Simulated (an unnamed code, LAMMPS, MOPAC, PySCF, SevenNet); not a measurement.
**Zinc-blende GaAs, lattice parameter a**

Reference value: 5.64 Å (measured, static lattice: zero-point anharmonic expansion removed; as tabulated in Mejia-Rodriguez and Trickey (2018), arXiv:1807.09216).

Problem. What do BOP GaAs.bop.table, PM7 semi-empirical Hartree-Fock (MOPAC), SevenNet-l3i5, LDA, PBE, r²SCAN, r²SCAN0, MP2, CCSD give, and how far is each from the reference?

Solution. 
```tsv
level (code)	value (Å)	error (%)
BOP GaAs.bop.table (LAMMPS)	5.664	+0.43
PM7 semi-empirical Hartree-Fock (MOPAC)	5.640	0.00
SevenNet-l3i5	5.753	+2.00
LDA (unnamed code)	5.603	-0.66
PBE (unnamed code)	5.745	+1.86
r²SCAN (unnamed code)	5.667	+0.48
r²SCAN0 (unnamed code)	5.638	-0.04
MP2 (PySCF)	5.698 ± 0.02	+1.03
CCSD (PySCF)	5.716 ± 0.02	+1.35
```

Once the reference is moved by up to 0.10 % (a margin picked here for doubts on the reference and the settings) and values within 0.10 % count as equal, the nearest can be PM7 semi-empirical Hartree-Fock (MOPAC) (0.00 %) or r²SCAN0 (-0.04 %). Among them SevenNet-l3i5 (+2.00 %) misses by most. Within 0.3 %: PM7 semi-empirical Hartree-Fock (MOPAC), r²SCAN0.

A ± on a computed value is a rough bar: the spread of its extrapolation, a floor set from checks against published values, or a statistical error. PM7 semi-empirical Hartree-Fock (MOPAC): the method was fitted mainly to molecules. PM7 semi-empirical Hartree-Fock (MOPAC): the run uses a supercell at the zone centre in place of a k mesh. Cutoffs and k meshes differ between the levels. The unnamed code's density-functional and Hartree–Fock values are scalar-relativistic unless marked +SOC, with PAW data made under PBE.

Empirical potentials (BOP GaAs.bop.table) are fitted to chosen data: where that held the value shown, agreement is built in, and what lay outside the fit can be far off. Machine-learned potentials (SevenNet-l3i5) are trained on DFT data: a solid inside that data is no test of them.

Differences are worked out from the printed values.

The unnamed code is a first-principles code.
